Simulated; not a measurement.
## Ni: computed property card

Ni:
```cif
data_Ni
_chemical_formula_sum 'Ni1'
_space_group_name_H-M_alt 'P 1'
_space_group_IT_number 1
_cell_length_a 2.46104
_cell_length_b 2.46104
_cell_length_c 2.46104
_cell_angle_alpha 60.000
_cell_angle_beta 60.000
_cell_angle_gamma 60.000
loop_
_space_group_symop_operation_xyz
  'x, y, z'
loop_
_atom_site_label
_atom_site_type_symbol
_atom_site_fract_x
_atom_site_fract_y
_atom_site_fract_z
_atom_site_occupancy
Ni1 Ni 0.00000 0.00000 0.00000 1
```
The run is spin-polarised; directions of the spins, atom by atom: ↑.

Space group Fm-3m (No. 225), fcc (Cu type); conventional cell a = b = c = 3.480 Å, α = β = γ = 90.00°.

Method: plane-wave PAW r²SCAN. The cell and atoms are relaxed at this level. Other levels are named where they apply.

**Cell and energy**

```
Item                 Result
---------------  ----------
Volume per atom    10.54 Å³
Density          9.25 g/cm³
```

**Electronic structure**

```
Quantity                                                                    Value
------------------------------------  -------------------------------------------
Electronic character                                            metallic (no gap)
Density of states at the Fermi level  1.2 states/eV per atom (mean over ±0.08 eV)
```

**Magnetism**

```
Property                  Result
--------------  ----------------
Magnetic order     ferromagnetic
Net moment      0.75 μB per atom
```

**Mechanics**

```
Quantity                                                                       Value
--------------------------------------------  --------------------------------------
Bulk modulus (Birch–Murnaghan fit)                                           216 GPa
Pressure derivative B′                                                           4.7
Elastic constants (relaxed ions, GPa)                C11 = 308, C12 = 173, C44 = 146
Mechanical stability                          stable (all eigenvalues of C positive)
Hill bulk and shear moduli                                           218 and 107 GPa
Young's modulus                                                              276 GPa
Poisson's ratio                                                                 0.29
Debye temperature from the elastic constants                                   515 K
```

Measured values beside these (the calculation is for a static lattice, so differences also hold thermal and zero-point effects unless the basis says static lattice):

| quantity | measured | r²SCAN | basis and source |
|---|---|---|---|
| a (Å) | 3.508 | 3.480 | static lattice; 0 K; static lattice: zero-point anharmonic expansion removed; as given in Daniel Mejia-Rodriguez, S. B. Trickey, Physical review. B. (2018), arXiv:1807.09216 |
| B₀ (GPa) | 192 | 216 | static lattice; 0 K; 0 K value with the zero-point phonon effect removed; as given in Daniel Mejia-Rodriguez, S. B. Trickey, Physical review. B. (2018), arXiv:1807.09216 |
| C11 (GPa) | 261 | 308 | 0 K or low temperature; 0 K; low-temperature values given for 0 K; zero-point effects included; as given in Changle Li, Song Lu, Levente Vitos, Scripta Materialia (2021), arXiv:2102.01972 |
| C12 (GPa) | 151 | 173 | 0 K or low temperature; 0 K; low-temperature values given for 0 K; zero-point effects included; as given in Changle Li, Song Lu, Levente Vitos, Scripta Materialia (2021), arXiv:2102.01972 |
| C44 (GPa) | 132 | 146 | 0 K or low temperature; 0 K; low-temperature values given for 0 K; zero-point effects included; as given in Changle Li, Song Lu, Levente Vitos, Scripta Materialia (2021), arXiv:2102.01972 |

The r²SCAN relaxation kept the symmetry of its start. Spin order of the final state: ferromagnetic, chosen from 3 collinear starts compared on coarse meshes (ties went to the first, and starts can fall back to one state), not a proven ground state. Textbook magnetic order: ferromagnetic. Other orbital occupations within this spin state were not tried. For itinerant 3d metals, meta-GGAs of the SCAN family and hybrids are commonly reported to give too large moments. As this level gives no gap, shear constants depend on the k-mesh and smearing (Fermi–Dirac, 0.1 eV here).

Potentials: the earlier of the program's two PAW sets. The files were generated under PBE; for other functionals the program regenerates the frozen cores, and for LDA and PBEsol the local potential too.
